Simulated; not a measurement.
# ZnGa2Te4 (I-4, No. 82; structure not from a measured cell): band gap by level of theory

The reference, 1.35 eV (measured, temperature not stated, the source names no phase, not corrected to a static lattice; as tabulated in Kim et al. (2020), doi:10.1038/s41597-020-00723-8), is not set against levels without spin–orbit coupling, which matters for this solid.

```csv
level (code),value (eV)
LDA,0.91 (indirect)
PBEsol+SOC,0.67 (indirect)
r²SCAN+SOC,1.00 (indirect)
```

Computed values are for a static lattice. Levels without +SOC have no spin–orbit coupling; where heavier elements are present it shifts gaps, mostly down, and can invert bands.  Values are at the PBEsol cell. Cutoffs differ between the levels. The program's density-functional and Hartree–Fock values are scalar-relativistic unless marked +SOC, with PAW data made under PBE.

The program is a first-principles code.
